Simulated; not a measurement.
According to the unnamed program at the PBE level (PAW), ZrS₃ in the monoclinic phase (P2_1/m; Zr on 2e, S on 2e, S on 2e, S on 2e) relaxes to a = 5.194 Å, b = 3.650 Å, c = 9.903 Å, β = 95.3°. Its formation energy from the elements is -1.24 eV/atom, with no fitted shifts.

The Kohn–Sham gap is 1.14 eV (indirect).

Measured, for comparison: gap (eV) 1.91 [measured, cited; temperature not stated; phase assumed; as given in Joshua O Island, Aday J Molina-Mendoza, Mariam Barawi et al., 2D Materials (2017), arXiv:1702.01865] against 1.14 (no spin–orbit coupling). The calculation is for a static lattice.

The workflow started from a Materials Project entry (that database holds measured and hypothetical structures alike); the Crystallography Open Database copy checked does not list it. Its standing as an ambient phase is unchecked. The PBE relaxation kept the symmetry of its start; its stability against distortions is not shown here. No spin polarisation was allowed. A crystal of weakly bound layers computed without a dispersion correction: the cell and the soft elastic constants depend strongly on that. The references are the lowest solids computed at this level, not always the standard phases. Scalar-relativistic: spin–orbit coupling is off unless named, which matters more the heavier the elements.

Potentials: the earlier of the program's two PAW sets.
